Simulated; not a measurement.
**C, first-principles data**

C:
```cif
data_C8
_chemical_formula_sum 'C8'
_space_group_name_H-M_alt 'Fd-3m :1'
_space_group_IT_number 227
_space_group_name_Hall 'F 4d 2 3 -1d'
_cell_length_a 3.56030
_cell_length_b 3.56030
_cell_length_c 3.56030
_cell_angle_alpha 90.000
_cell_angle_beta 90.000
_cell_angle_gamma 90.000
loop_
_atom_site_label
_atom_site_type_symbol
_atom_site_symmetry_multiplicity
_atom_site_Wyckoff_symbol
_atom_site_fract_x
_atom_site_fract_y
_atom_site_fract_z
_atom_site_occupancy
C1 C 8 a 0.00000 0.00000 0.00000 1
```
(The calculation used a cell of 2 atoms; values per cell refer to that cell.)

Space group Fd-3m (No. 227), diamond; conventional cell a = b = c = 3.560 Å, α = β = γ = 90.00°.

Method: r²SCAN in a plane-wave PAW code. Structure relaxed to zero pressure with the same functional. Other levels are named where they apply.

Cell and energy:

- Volume per atom = 5.64 Å³
- Density = 3.54 g/cm³

Electronic structure:

- Band gap = 4.36 eV (indirect)
- Valence-band maximum = at Γ
- Conduction-band minimum = on the Γ–X line, 72 % of the way from Γ (6 equivalent valleys)
- Smallest direct gap on the standard path = 5.90 eV
- Electron effective mass = 0.27, 0.27, 1.6 mₑ (principal values)
- Hole effective mass, band 1 of 3 at the edge = 0.47 along [100], 2.0 along [110], 0.65 along [111] (mₑ)
- Hole effective mass, band 2 of 3 at the edge = 0.28 along [100], 0.28 along [110], 0.65 along [111] (mₑ)
- Hole effective mass, band 3 of 3 at the edge = 0.28 along [100], 0.19 along [110], 0.16 along [111] (mₑ)
- HSE06 gap on the r²SCAN cell = 5.30 eV

Mechanics:

Bulk modulus (Birch–Murnaghan fit): 450 GPa
Pressure derivative B′: 3.7
Elastic constants (relaxed ions, GPa): C11 = 1110, C12 = 120, C44 = 587
Mechanical stability: stable (all eigenvalues of C positive)
Hill bulk and shear moduli: 451 and 549 GPa
Young's modulus: 1170 GPa
Poisson's ratio: 0.07
Debye temperature from the elastic constants: 2270 K

Measured values beside these (the calculation is for a static lattice, so differences also hold thermal and zero-point effects unless the basis says static lattice):

| quantity | measured | r²SCAN | basis and source |
|---|---|---|---|
| gap (eV) | 5.48 | 4.36; HSE06 5.30 | 0 K or low temperature; as given in arXiv:1206.3780 |
| a (Å) | 3.553 | 3.560 | static lattice; 0 K; static lattice: zero-point anharmonic expansion removed; as given in Daniel Mejia-Rodriguez, S. B. Trickey, Physical review. B. (2018), arXiv:1807.09216 |
| B₀ (GPa) | 455 | 450 | static lattice; 0 K; 0 K value with the zero-point phonon effect removed; as given in Daniel Mejia-Rodriguez, S. B. Trickey, Physical review. B. (2018), arXiv:1807.09216 |
| G_Hill (GPa) | 534 | 549 | temperature not stated; as given in Cormac Toher, Corey Oses, Jose J. Plata et al., Physical Review Materials (2017), arXiv:1611.05714 |
| C11 (GPa) | 1080 | 1110 | 0 K or low temperature; as given in arXiv:2110.11888 |
| C12 (GPa) | 125 | 120 | 0 K or low temperature; as given in arXiv:2110.11888 |
| C44 (GPa) | 579 | 587 | 0 K or low temperature; as given in arXiv:2110.11888 |

The cell was relaxed with r²SCAN under the symmetry of its start.

Potentials: the later of the program's two PAW sets.
